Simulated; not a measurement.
# H₃O₂ (doublet): correlated methods under varied settings at distance O1–H3 along a hydrogen transfer = 1.039 Å, part 2 of 2

Gaussian basis; the settings change from run to run.

### Step 8. BCCD/cc-pVDZ

Input file in.yaml:

```yaml
crystal:
  periodic: [false, false, false]
  atoms:
    - {symbol: O, position_ang: [-1.245458, 0.000385, 0.000000]}
    - {symbol: H, position_ang: [-1.494767, 0.926961, 0.000000]}
    - {symbol: H, position_ang: [-0.206458, 0.000385, 0.000000]}
    - {symbol: O, position_ang: [1.257542, 0.000385, 0.000000]}
    - {symbol: H, position_ang: [1.509401, -0.939565, 0.000000]}
basis:
  gaussian: {orbitals: cc-pVDZ, point_charges: [{charge: 0.50, position_ang: [4.176, -0.974, 0.067]}]}
magnetization: {spin_polarized: true, initial_magnetization: 1}
hamiltonian: {xc: {name: PBE}}
correlation: {method: bccd, electrons: outside_noble_gas}
accuracy: high
output: {forces: true}
```

On the command line:

```
dft run in.yaml --threads 1 --pin off --events-out ev --progress --plain --max-ram 2393MiB
```

The log of the run:

```text
Functional definition: PBE
  name "PBE"
  cite "Perdew, Burke & Ernzerhof, Phys. Rev. Lett. 77, 3865 (1996) doi:10.1103/PhysRevLett.77.3865"
  parent pbe
  parameter kappa = 0.804
  parameter beta = 0.06672455060314922
  exchange = pbe_x(kappa = kappa, mu = beta*pi^2/3)
  correlation = pbe_c(beta = beta)
841 factors; integrals over basis functions are off by at most 3.5e-9 eV
mean field evaluation 1: about -4131.3054 eV, gradient 3.6e1 eV
mean field evaluation 2: about -4131.3004 eV, gradient 3.6e1 eV
mean field evaluation 4: about -4127.1858 eV, gradient 4.1e1 eV
mean field evaluation 8: about -4135.9927 eV, gradient 6.6e-1 eV
mean field evaluation 16: about -4135.9935 eV, gradient 7.5e-4 eV
mean field evaluation 32: about -4135.9504 eV, gradient 2.7e0 eV
mean field evaluation 64: about -4123.4274 eV, gradient 2.7e1 eV
mean field -4135.99345061 eV, -151.9949558328 hartree, gradient 9.4e-8 eV, S^2 0.751428; 6 other end points of the search recorded, 0 dependent functions left out
2 core orbitals not correlated: weight in the atoms' cores, before any rotation towards them, 1.000 or more for the frozen orbitals, at most 0.000 for the correlated occupied ones
reference -4117.48841348 eV, -151.3149082615 hartree; 8, 7 occupied and 33, 34 virtual orbitals, 841 factors
second order -11.75624589 eV of doubles, -0.74402256 eV of singles
cycle   1  -11.52389894 eV  change    -1.7e0 eV  update   6.9e-2
cycle   2  -12.12961932 eV  change   -6.1e-1 eV  update   3.9e-2
cycle   3  -12.31195008 eV  change   -1.8e-1 eV  update   2.8e-2
cycle   4  -12.37836192 eV  change   -6.6e-2 eV  update   2.3e-2
cycle   5  -12.47890915 eV  change   -1.0e-1 eV  update   1.9e-2
cycle   6  -12.53430008 eV  change   -5.5e-2 eV  update   1.4e-2
cycle   7  -12.49735285 eV  change    3.7e-2 eV  update   9.2e-3
cycle   8  -12.53573001 eV  change   -3.8e-2 eV  update   2.6e-3
cycle   9  -12.52628583 eV  change    9.4e-3 eV  update   3.1e-3
cycle  10  -12.51603515 eV  change    1.0e-2 eV  update   6.8e-4
cycle  11  -12.52189861 eV  change   -5.9e-3 eV  update   6.5e-4
cycle  12  -12.52031548 eV  change    1.6e-3 eV  update   2.1e-4
cycle  13  -12.52040457 eV  change   -8.9e-5 eV  update   8.3e-5
cycle  14  -12.52064986 eV  change   -2.5e-4 eV  update   7.0e-5
cycle  15  -12.52062709 eV  change    2.3e-5 eV  update   5.2e-5
cycle  16  -12.52062536 eV  change    1.7e-6 eV  update   5.1e-5
cycle  17  -12.52062263 eV  change    2.7e-6 eV  update   5.1e-5
cycle  18  -12.52062576 eV  change   -3.1e-6 eV  update   5.1e-5
cycle  19  -12.52062620 eV  change   -4.4e-7 eV  update   5.1e-5
cycle  20  -12.52064527 eV  change   -1.9e-5 eV  update   5.1e-5
cycle  21  -12.52077296 eV  change   -1.3e-4 eV  update   5.0e-5
cycle  22  -12.52069621 eV  change    7.7e-5 eV  update   4.8e-5
cycle  23  -12.52134460 eV  change   -6.5e-4 eV  update   4.6e-5
cycle  24  -12.52166528 eV  change   -3.2e-4 eV  update   5.6e-5
cycle  25  -12.52137047 eV  change    2.9e-4 eV  update   7.0e-5
cycle  26  -12.52160060 eV  change   -2.3e-4 eV  update   5.6e-5
cycle  27  -12.52146324 eV  change    1.4e-4 eV  update   6.4e-5
cycle  28  -12.52069249 eV  change    7.7e-4 eV  update   5.7e-5
cycle  29  -12.52256367 eV  change   -1.9e-3 eV  update   3.0e-5
cycle  30  -12.52177377 eV  change    7.9e-4 eV  update   1.2e-4
cycle  31  -12.52230003 eV  change   -5.3e-4 eV  update   7.1e-5
cycle  32  -12.52076055 eV  change    1.5e-3 eV  update   1.0e-4
cycle  33  -12.52118312 eV  change   -4.2e-4 eV  update   1.6e-5
cycle  34  -12.52106890 eV  change    1.1e-4 eV  update   3.5e-5
cycle  35  -12.52062662 eV  change    4.4e-4 eV  update   2.8e-5
cycle  36  -12.52093370 eV  change   -3.1e-4 eV  update   6.4e-6
cycle  37  -12.52082010 eV  change    1.1e-4 eV  update   2.0e-5
cycle  38  -12.52056260 eV  change    2.6e-4 eV  update   1.3e-5
cycle  39  -12.52068337 eV  change   -1.2e-4 eV  update   3.8e-6
cycle  40  -12.52058881 eV  change    9.5e-5 eV  update   4.8e-6
cycle  41  -12.52061976 eV  change   -3.1e-5 eV  update   2.0e-6
cycle  42  -12.52060059 eV  change    1.9e-5 eV  update   1.6e-6
cycle  43  -12.52060024 eV  change    3.5e-7 eV  update   8.5e-7
cycle  44  -12.52060095 eV  change   -7.1e-7 eV  update   5.6e-7
cycle  45  -12.52059889 eV  change    2.1e-6 eV  update   3.5e-7
cycle  46  -12.52059780 eV  change    1.1e-6 eV  update   2.2e-7
cycle  47  -12.52059775 eV  change    5.3e-8 eV  update   1.3e-7
cycle  48  -12.52059785 eV  change   -1.0e-7 eV  update   5.4e-8
cycle  49  -12.52059773 eV  change    1.2e-7 eV  update   2.8e-8
cycle  50  -12.52059781 eV  change   -7.4e-8 eV  update   1.7e-8
cycle  51  -12.52059779 eV  change    1.6e-8 eV  update   1.3e-8
cycle  52  -12.52059776 eV  change    3.3e-8 eV  update   8.9e-9
cycle  53  -12.52059776 eV  change   -1.1e-9 eV  update   4.7e-9
cycle  54  -12.52059776 eV  change   -3.1e-9 eV  update   2.3e-9
cycle  55  -12.52059776 eV  change    3.2e-9 eV  update   1.3e-9
cycle  56  -12.52059776 eV  change   4.0e-10 eV  update  6.2e-10
cycle  57  -12.52059776 eV  change  -2.6e-10 eV  update  3.5e-10
cycle  58  -12.52059776 eV  change  -2.7e-10 eV  update  2.2e-10
WARN: these amplitudes may be one of several solutions (largest doubles amplitude 0.04, level shift 12.19 eV)
the calculation of the forces begins
Total energy: -4130.00901124 eV, -151.7750317424 hartree
Atom 0 at    -1.245458     0.000385     0.000000 Å, force     2.116131    -0.544082    -0.002250 eV/Å
Atom 1 at    -1.494767     0.926961     0.000000 Å, force     0.085727     0.239604    -0.002020 eV/Å
Atom 2 at    -0.206458     0.000385     0.000000 Å, force    -4.179792     0.438906     0.005321 eV/Å
Atom 3 at     1.257542     0.000385     0.000000 Å, force     2.072615     0.264831     0.006512 eV/Å
Atom 4 at     1.509401    -0.939565     0.000000 Å, force    -0.225580    -0.476011    -0.010289 eV/Å
Dipole moment:     0.539081    -0.029746    -0.000347 e Å
```

Wall time 17 s (1 thread of Intel Xeon 6975P-C, shared host); peak memory 0.34 GiB.

From the report: ⟨S²⟩ of the determinant 0.751 (pure doublet: 0.75); correlation -12.5206 eV; largest double amplitude 0.04. The report flags that the cluster equations may have other roots.

### Step 9. CCSDT on UHF/6-31G*

in.yaml, as its differences from that of step 8:

```diff
@@ -9,7 +9,5 @@
 basis:
-  gaussian: {orbitals: cc-pVDZ, point_charges: [{charge: 0.50, position_ang: [4.176, -0.974, 0.067]}]}
+  gaussian: {orbitals: "6-31G*"}
 magnetization: {spin_polarized: true, initial_magnetization: 1}
-hamiltonian: {xc: {name: PBE}}
-correlation: {method: bccd, electrons: outside_noble_gas}
-accuracy: high
+correlation: {method: ccsdt, electrons: outside_noble_gas}
 output: {forces: true}
```

The command is unchanged.

The log of the run:

```text
Functional definition: HF
  name "HF"
  cite "Fock, Z. Phys. 61, 126 (1930) doi:10.1007/BF01340294"
  parent pbe
  exchange = exact_x
  correlation = 0
584 factors; integrals over basis functions are off by at most 2.1e-7 eV
mean field evaluation 1: about -4116.5954 eV, gradient 2.3e1 eV
mean field evaluation 2: about -4116.5980 eV, gradient 2.3e1 eV
mean field evaluation 4: about -4119.0375 eV, gradient 2.8e0 eV
mean field evaluation 8: about -4119.1386 eV, gradient 1.5e-1 eV
mean field evaluation 16: about -4119.1212 eV, gradient 9.5e-1 eV
mean field evaluation 32: about -4119.0073 eV, gradient 7.5e-1 eV
mean field evaluation 64: about -4119.0023 eV, gradient 2.0e-4 eV
mean field evaluation 96: about -4119.0023 eV, gradient 5.4e-4 eV
mean field evaluation 128: about -4116.2164 eV, gradient 1.6e-2 eV
mean field -4119.13900965 eV, -151.3755665518 hartree, gradient 1.7e-6 eV, S^2 0.755912; 8 other end points of the search recorded, 0 dependent functions left out
determinant -4119.13900965 eV, -151.3755665518 hartree, with singles and doubles -4128.77346320 eV, -151.7296261893 hartree
determinant -4119.00234837 eV, -151.3705443425 hartree, with singles and doubles -4128.74144115 eV, -151.7284494009 hartree
determinant -4116.36632328 eV, -151.2736722072 hartree, with singles and doubles -4126.05269916 eV, -151.6296399553 hartree
determinant -4116.21638866 eV, -151.2681622115 hartree, with singles and doubles -4127.05032211 eV, -151.6663019222 hartree
determinant -4119.13900965 eV, -151.3755665518 hartree, with singles and doubles -4128.77552783 eV, -151.7297020633 hartree
determinant -4119.00234837 eV, -151.3705443425 hartree, with singles and doubles -4128.74304405 eV, -151.7285083064 hartree
2 core orbitals not correlated: weight in the atoms' cores, before any rotation towards them, 1.000 or more for the frozen orbitals, at most 0.000 for the correlated occupied ones
reference -4119.13900965 eV, -151.3755665518 hartree; 8, 7 occupied and 26, 27 virtual orbitals, 584 factors
second order -9.03030561 eV of doubles, -0.00000000 eV of singles
cycle   1  -9.39467073 eV  change   -3.6e-1 eV  update   5.5e-2
cycle   2  -9.66018417 eV  change   -2.7e-1 eV  update   2.0e-2
cycle   3  -9.74547586 eV  change   -8.5e-2 eV  update   1.3e-2
cycle   4  -9.74927538 eV  change   -3.8e-3 eV  update   5.5e-3
cycle   5  -9.74857947 eV  change    7.0e-4 eV  update   5.8e-3
cycle   6  -9.75199825 eV  change   -3.4e-3 eV  update   4.0e-3
cycle   7  -9.75450573 eV  change   -2.5e-3 eV  update   2.7e-3
cycle   8  -9.75499581 eV  change   -4.9e-4 eV  update   1.5e-3
cycle   9  -9.75482171 eV  change    1.7e-4 eV  update   8.3e-4
cycle  10  -9.75479245 eV  change    2.9e-5 eV  update   3.9e-4
cycle  11  -9.75466060 eV  change    1.3e-4 eV  update   1.9e-4
cycle  12  -9.75473855 eV  change   -7.8e-5 eV  update   1.1e-4
cycle  13  -9.75481562 eV  change   -7.7e-5 eV  update   5.5e-5
cycle  14  -9.75486353 eV  change   -4.8e-5 eV  update   3.2e-5
cycle  15  -9.75487620 eV  change   -1.3e-5 eV  update   2.4e-5
cycle  16  -9.75487778 eV  change   -1.6e-6 eV  update   1.7e-5
cycle  17  -9.75487834 eV  change   -5.6e-7 eV  update   1.1e-5
cycle  18  -9.75487767 eV  change    6.7e-7 eV  update   3.7e-6
cycle  19  -9.75487796 eV  change   -3.0e-7 eV  update   2.7e-6
cycle  20  -9.75487846 eV  change   -5.0e-7 eV  update   9.6e-7
cycle  21  -9.75487873 eV  change   -2.7e-7 eV  update   7.2e-7
cycle  22  -9.75487893 eV  change   -2.0e-7 eV  update   4.3e-7
cycle  23  -9.75487915 eV  change   -2.1e-7 eV  update   3.6e-7
cycle  24  -9.75487929 eV  change   -1.4e-7 eV  update   1.6e-7
cycle  25  -9.75487935 eV  change   -6.1e-8 eV  update   2.0e-7
cycle  26  -9.75487937 eV  change   -1.7e-8 eV  update   1.6e-7
cycle  27  -9.75487938 eV  change   -1.6e-8 eV  update   7.1e-8
the calculation of the forces begins
mean field evaluation 160: about -4119.1390 eV, gradient 1.7e-6 eV
Total energy: -4128.89388903 eV, -151.7340517570 hartree
Atom 0 at    -1.245458     0.000385     0.000000 Å, force     1.633947    -0.696120    -0.000000 eV/Å
Atom 1 at    -1.494767     0.926961     0.000000 Å, force    -0.104103     0.533214     0.000000 eV/Å
Atom 2 at    -0.206458     0.000385     0.000000 Å, force    -3.505400     0.290121    -0.000000 eV/Å
Atom 3 at     1.257542     0.000385     0.000000 Å, force     1.736460     0.552834     0.000000 eV/Å
Atom 4 at     1.509401    -0.939565     0.000000 Å, force     0.239096    -0.680050    -0.000000 eV/Å
Dipole moment:     0.610264    -0.047830     0.000000 e Å
```

It took 1.9 min on 1 thread of Intel Xeon 6975P-C, shared host; peak memory 1.7 GiB.

From the report: ⟨S²⟩ of the determinant 0.756 (pure doublet: 0.75); correlation -9.7549 eV; T1 0.013; largest double amplitude 0.04.

### Step 10. The runs in one table

 † marks a result that the program doubts.

| level | correlated | functions | energy (eV) | time |
| --- | --- | --- | --- | --- |
| CASCI(3,5)/6-31G |  | 24 | -4117.9575 | 0.18 s |
| BCCD on UHF/STO-3G | valence | 13 | -4065.3477 | 0.18 s |
| NEVPT4(SD)(9,7)/6-31G | valence | 24 | -4124.3587 | 1.4 s |
| MP2 on ROHF/cc-pVDZ (beside a point charge) | all | 43 | -4129.9880 | 0.51 s |
| NEVPT2(3,2)/def2-SVP † | outside noble gas | 43 | -4125.9170 | 0.54 s |
| CCSD(T) on UHF/6-31G* | all | 36 | -4129.0026 | 8.5 s |
| BCCD/cc-pVDZ (beside a point charge, on PBE orbitals) † | outside noble gas | 43 | -4130.0090 | 17 s |
| CCSDT on UHF/6-31G* | outside noble gas | 36 | -4128.8939 | 1.9 min |

### Step 11. Outcome

What follows sums up all 2 parts.

| quantity | value |
| --- | --- |
| runs | 8 |
| quickest | CASCI(3,5)/6-31G, 0.18 s |
| slowest | CCSDT on UHF/6-31G*, 1.9 min |

Total energies in different bases, with other cores or another treatment of relativity can't be set against each other. CCSDT on UHF/6-31G* took 622 times as long as CASCI(3,5)/6-31G; the jobs differ in more than the method.
